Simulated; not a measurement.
PtS (P4₂/mmc, No. 131), treated with dielectric-dependent PBEsol hybrid (plane waves, PAW).

Numerical settings: plane-wave cutoff 460 eV, 8×8×4 k mesh (along the axes of the cell as run), Fermi–Dirac smearing 0.01 eV, scalar-relativistic PAW data made under PBE.

Cell (relaxed with PBEsol):

Space group P4₂/mmc (No. 131); a = 3.475 Å, b = 3.475 Å, c = 6.067 Å, α = 90.00°, β = 90.00°, γ = 90.00°

```tsv
atom	site	symmetry	x	y	z
Pt	2c	mmm.	0.0000	0.5000	0.0000
S	2e	-4m2	0.0000	0.0000	0.2500
```

Problem. Give the computed band gap and Γ–Γ gap.

Solution. 
- band gap: 1.01 eV (on the SCF k mesh)
- Γ–Γ gap: 5.41 eV

Measured, for comparison: band gap 0.8 eV (room temperature, not corrected to a static lattice; as tabulated in Setten et al. (2017), arXiv:1709.07349).

Note: cell and atoms aren't relaxed at this level (pressure -0.5 GPa).

Spin–orbit coupling is not included.

Computed values are for the static lattice.

Computing time: around 4 core-minutes (rough).
